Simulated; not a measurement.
# CH4Si (singlet): one geometry, many settings at scale of all distances = 0.892, part 2 of 2

Gaussian basis; the settings change from run to run.

## Step 5: MP2 on RHF/STO-3G

File in.yaml:

```yaml
crystal:
  periodic: [false, false, false]
  atoms:
    - {symbol: Si, position_ang: [0.000000, 0.000000, 0.472661]}
    - {symbol: C, position_ang: [0.000000, 0.000000, -1.042651]}
    - {symbol: H, position_ang: [0.000000, 1.110055, 1.184244]}
    - {symbol: H, position_ang: [0.000000, -1.110055, 1.184244]}
    - {symbol: H, position_ang: [0.000000, 0.818383, -1.557262]}
    - {symbol: H, position_ang: [0.000000, -0.818383, -1.557262]}
basis:
  gaussian: {orbitals: STO-3G}
magnetization: {spin_polarized: false}
correlation: {method: mp2, electrons: outside_noble_gas}
```

The run is started by

```console
$ dft run in.yaml --threads 1 --pin off --events-out ev --progress --plain --max-ram 2393MiB
```

The program printed:

```text
Functional definition: HF
  name "HF"
  cite "Fock, Z. Phys. 61, 126 (1930) doi:10.1007/BF01340294"
  parent pbe
  exchange = exact_x
  correlation = 0
213 factors; integrals over basis functions are off by at most 2.4e-5 eV
mean field evaluation 1: about -8847.6750 eV, gradient 1.3e1 eV
mean field evaluation 2: about -8847.7023 eV, gradient 1.3e1 eV
mean field evaluation 4: about -8848.3523 eV, gradient 9.3e-1 eV
mean field evaluation 8: about -8848.3580 eV, gradient 7.5e-7 eV
mean field -8848.35804038 eV, -325.1711603515 hartree, gradient 9.4e-6 eV, S^2 0.000000; 0 other end points of the search recorded, 0 dependent functions left out; unrestricted orbitals would lower it
6 core orbitals not correlated: weight in the atoms' cores, before any rotation towards them, 1.000 or more for the frozen orbitals, at most 0.000 for the correlated occupied ones
reference -8848.35804038 eV, -325.1711603515 hartree; 6, 6 occupied and 6, 6 virtual orbitals, 213 factors
second order -2.57781753 eV of doubles, -0.00000000 eV of singles
Total energy: -8850.93585791 eV, -325.2658933984 hartree
```

Wall time 0.09 s (1 thread of Arm Neoverse V1, shared host).

## Step 6: BCCD/cc-pVDZ

in.yaml: that of step 5 with these lines changed.

```diff
@@ -10,4 +10,5 @@
 basis:
-  gaussian: {orbitals: STO-3G}
+  gaussian: {orbitals: cc-pVDZ}
 magnetization: {spin_polarized: false}
-correlation: {method: mp2, electrons: outside_noble_gas}
+hamiltonian: {xc: {name: r2SCAN}}
+correlation: {method: bccd, electrons: all}
```

The command is unchanged.

The program printed, shortened:

```text
Functional definition: r2SCAN
  name "r2SCAN"
  cite "Furness, Kaplan, Ning, Perdew & Sun, J. Phys. Chem. Lett. 11, 8208 (2020) doi:10.1021/acs.jpclett.0c02405"
  cite "Furness, Kaplan, Ning, Perdew & Sun, J. Phys. Chem. Lett. 11, 9248 (2020) doi:10.1021/acs.jpclett.0c03077"
  parent r2scan
[...]
486 factors; integrals over basis functions are off by at most 7.7e-4 eV
[...]
mean field -8974.09311258 eV, -329.7918390286 hartree, gradient 1.2e-6 eV, S^2 0.000000; 0 other end points of the search recorded, 0 dependent functions left out
reference -8951.63516526 eV, -328.9665246870 hartree; 12, 12 occupied and 40, 40 virtual orbitals, 486 factors
second order -6.93698347 eV of doubles, -0.23243825 eV of singles
cycle   1  -7.59432594 eV  change   -4.3e-1 eV  update   5.7e-2
[...]
cycle   8  -7.83195956 eV  change   -5.7e-6 eV  update   2.5e-5
Total energy: -8959.46712482 eV, -329.2543438922 hartree
```

It took 2.9 s on 1 thread of Arm Neoverse V1, shared host.

From the report: correlation -7.8320 eV; largest double amplitude 0.11.

## Step 7: CCSD on UHF/cc-pVDZ

in.yaml: that of step 6 with these lines changed.

```diff
@@ -10,5 +10,5 @@
 basis:
-  gaussian: {orbitals: cc-pVDZ}
-magnetization: {spin_polarized: false}
-hamiltonian: {xc: {name: r2SCAN}}
-correlation: {method: bccd, electrons: all}
+  gaussian: {orbitals: cc-pVDZ, point_charges: [{charge: -0.50, position_ang: [2.702, 0.521, -0.873]}]}
+magnetization: {spin_polarized: true, initial_magnetization: 0}
+correlation: {method: ccsd, electrons: outside_noble_gas, diis_vectors: 2}
+output: {forces: true}
```

The command is unchanged.

The program printed, shortened:

```text
Functional definition: HF
  name "HF"
  cite "Fock, Z. Phys. 61, 126 (1930) doi:10.1007/BF01340294"
  parent pbe
[...]
486 factors; integrals over basis functions are off by at most 7.7e-4 eV
[...]
mean field -8951.84400221 eV, -328.9741993034 hartree, gradient 5.3e-6 eV, S^2 0.000000; 2 other end points of the search recorded, 0 dependent functions left out
6 core orbitals not correlated: weight in the atoms' cores, before any rotation towards them, 1.000 or more for the frozen orbitals, at most 0.000 for the correlated occupied ones
reference -8951.84400221 eV, -328.9741993034 hartree; 6, 6 occupied and 40, 40 virtual orbitals, 486 factors
second order -6.42162341 eV of doubles, -0.00000000 eV of singles
cycle   1  -7.03876687 eV  change   -6.2e-1 eV  update   6.4e-2
[...]
cycle  16  -7.31151550 eV  change   -2.0e-7 eV  update   1.2e-7
[...]
Total energy: -8959.15551772 eV, -329.2428925423 hartree
Atom 0 at     0.000000     0.000000     0.472661 Å, force     0.227741     0.108615     6.290864 eV/Å
Atom 1 at     0.000000     0.000000    -1.042651 Å, force    -0.467044    -0.090596    -4.193411 eV/Å
Atom 2 at     0.000000     1.110055     1.184244 Å, force    -0.012820     3.774959     2.584844 eV/Å
Atom 3 at     0.000000    -1.110055     1.184244 Å, force    -0.007064    -3.818220     2.581941 eV/Å
Atom 4 at     0.000000     0.818383    -1.557262 Å, force     0.155554     5.585174    -3.645451 eV/Å
Atom 5 at     0.000000    -0.818383    -1.557262 Å, force     0.066175    -5.591862    -3.690241 eV/Å
Dipole moment:     0.178316     0.027863     0.040153 e Å
```

It took 3.7 s on 1 thread of Arm Neoverse V1, shared host.

From the report: ⟨S²⟩ of the determinant 0.000 (pure singlet: 0.00); correlation -7.3115 eV; T1 0.012; largest double amplitude 0.12.

## Step 8: HF/cc-pVDZ

in.yaml: that of step 7 with these lines changed.

```diff
@@ -10,5 +10,6 @@
 basis:
-  gaussian: {orbitals: cc-pVDZ, point_charges: [{charge: -0.50, position_ang: [2.702, 0.521, -0.873]}]}
-magnetization: {spin_polarized: true, initial_magnetization: 0}
-correlation: {method: ccsd, electrons: outside_noble_gas, diis_vectors: 2}
-output: {forces: true}
+  gaussian: {orbitals: cc-pVDZ, fitting: {mean_field: def2-universal-jkfit}}
+magnetization: {spin_polarized: false}
+hamiltonian: {xc: hf}
+scf: {lower_state_search: light}
+output: {orbitals: {seedname: orbitals}}
```

Same command.

The program printed:

```text
Functional definition: HF
  name "HF"
  cite "Fock, Z. Phys. 61, 126 (1930) doi:10.1007/BF01340294"
  parent pbe
  exchange = exact_x
  correlation = 0
275 factors; integrals over basis functions are off by at most 2.4e-1 eV
mean field evaluation 1: about -8949.1729 eV, gradient 3.2e1 eV
mean field evaluation 2: about -8951.1828 eV, gradient 1.7e1 eV
mean field evaluation 4: about -8951.9299 eV, gradient 5.1e-1 eV
mean field evaluation 8: about -8951.9321 eV, gradient 1.5e-5 eV
mean field -8951.93206880 eV, -328.9774356910 hartree, gradient 1.5e-5 eV, S^2 0.000000; 0 other end points of the search recorded, 0 dependent functions left out
reference -8951.93206880 eV, -328.9774356910 hartree; 12, 12 occupied and 40, 40 virtual orbitals, 275 factors
Total energy: -8951.93206880 eV, -328.9774356910 hartree
```

It took 0.65 s on 1 thread of Arm Neoverse V1, shared host.

## Step 9: NEVPT2(4,7)/6-31G*

in.yaml: that of step 8 with these lines changed.

```diff
@@ -10,6 +10,3 @@
 basis:
-  gaussian: {orbitals: cc-pVDZ, fitting: {mean_field: def2-universal-jkfit}}
-magnetization: {spin_polarized: false}
-hamiltonian: {xc: hf}
-scf: {lower_state_search: light}
-output: {orbitals: {seedname: orbitals}}
+  gaussian: {orbitals: "6-31G*"}
+correlation: {method: sc_nevpt2, electrons: outside_noble_gas, active_space: {window: {electrons: 4, orbitals: 7}, states: [{multiplicity: 1, weights: [1, 0.5, 1]}]}}
```

The command is unchanged.

The program printed, shortened:

```text
Functional definition: HF
  name "HF"
  cite "Fock, Z. Phys. 61, 126 (1930) doi:10.1007/BF01340294"
  parent pbe
[...]
796 factors; integrals over basis functions are off by at most 2.1e-7 eV
[...]
mean field -8951.52661677 eV, -328.9625356037 hartree, gradient 1.2e-6 eV, S^2 0.000000; 0 other end points of the search recorded, 0 dependent functions left out
reference -8951.52661677 eV, -328.9625356037 hartree; 12, 12 occupied and 30, 30 virtual orbitals, 796 factors
state -8952.51029161 eV, -328.9986849871 hartree
state -8945.24595501 eV, -328.7317255412 hartree
state -8944.92402406 eV, -328.7198947971 hartree
state -8952.51029161 eV, -328.9986849871 hartree; corrected -8957.25928118 eV, -329.1732071351 hartree
state -8945.24595501 eV, -328.7317255412 hartree; corrected -8950.42537025 eV, -328.9220655406 hartree
state -8944.92402406 eV, -328.7198947971 hartree; corrected -8949.46914417 eV, -328.8869248802 hartree
Total energy: -8952.77644419 eV, -329.0084659143 hartree
```

Wall time 4.1 s (1 thread of Arm Neoverse V1, shared host).

From the report: 225 determinants; active occupations (of the averaged states) 1.97, 1.36, 0.40, 0.24, 0.01, 0.01, 0.01.

## Step 10: BCCD(T) on RHF/cc-pVDZ

in.yaml: that of step 9 with these lines changed.

```diff
@@ -10,3 +10,6 @@
 basis:
-  gaussian: {orbitals: "6-31G*"}
-correlation: {method: sc_nevpt2, electrons: outside_noble_gas, active_space: {window: {electrons: 4, orbitals: 7}, states: [{multiplicity: 1, weights: [1, 0.5, 1]}]}}
+  gaussian: {orbitals: cc-pVDZ}
+magnetization: {spin_polarized: false}
+hamiltonian: {pseudopotentials: {relativity: none}}
+correlation: {method: bccd_t, electrons: valence}
+accuracy: high
```

Same command.

The program printed, shortened:

```text
Functional definition: HF
  name "HF"
  cite "Fock, Z. Phys. 61, 126 (1930) doi:10.1007/BF01340294"
  parent pbe
[...]
1182 factors; integrals over basis functions are off by at most 3.6e-9 eV
[...]
mean field -8951.93271632 eV, -328.9774594867 hartree, gradient 2.5e-8 eV, S^2 0.000000; 0 other end points of the search recorded, 0 dependent functions left out
6 core orbitals not correlated: weight in the atoms' cores, before any rotation towards them, 1.000 or more for the frozen orbitals, at most 0.000 for the correlated occupied ones
reference -8951.93271632 eV, -328.9774594867 hartree; 6, 6 occupied and 40, 40 virtual orbitals, 1182 factors
second order -6.39655750 eV of doubles, -0.00000000 eV of singles
cycle   1  -7.02551732 eV  change   -6.3e-1 eV  update   6.3e-2
[...]
cycle  23  -7.27241802 eV  change   2.9e-10 eV  update  2.6e-10
perturbative correction -0.21980317 eV, -0.0080776176 hartree
Total energy: -8959.42493751 eV, -329.2527935371 hartree
```

Run time: 2.5 s. Hardware: 1 thread of Arm Neoverse V1, shared host.

From the report: correlation -7.4922 eV; largest double amplitude 0.11.

## Step 11: All runs side by side

Where basis and cores are those of an earlier RCCSDT(Q)/cc-pVDZ run (-8959.4609 eV), and the state is the same kind, the miss against it is given. † marks a result that the program doubts.

```tsv
level	correlated	functions	energy (eV)	from RCCSDT(Q) (meV)	time
MRCISD+Q(4,2)/STO-3G †	valence	18	-8851.8310		0.33 s
BCCD(T) on RHF/cc-pVDZ	all	52	-8959.6948		1.2 s
MRCISD+Q(2,3)/STO-3G (excited root 1 of an average) †	outside noble gas	18	-8841.2176		0.93 s
MP2 on RHF/STO-3G	outside noble gas	18	-8850.9359		0.09 s
BCCD/cc-pVDZ (on r2SCAN orbitals)	all	52	-8959.4671		2.9 s
CCSD on UHF/cc-pVDZ (beside a point charge)	outside noble gas	52	-8959.1555		3.7 s
HF/cc-pVDZ		52	-8951.9321	7528.9	0.65 s
NEVPT2(4,7)/6-31G* (mean of several states)	outside noble gas	42	-8952.7764		4.1 s
BCCD(T) on RHF/cc-pVDZ	valence	52	-8959.4249		2.5 s
```

## Step 12: What came out

The summary covers parts 1 to 2.

| quantity | value |
| --- | --- |
| runs | 9 |
| quickest | MP2 on RHF/STO-3G, 0.09 s |
| slowest | NEVPT2(4,7)/6-31G* (mean of several states), 4.1 s |

In words: Total energies in different bases, with other cores or another treatment of relativity can't be set against each other. NEVPT2(4,7)/6-31G* (mean of several states) took 45 times as long as MP2 on RHF/STO-3G; the jobs differ in more than the method. Hartree-Fock, CASSCF and CASCI lack dynamic correlation by design.
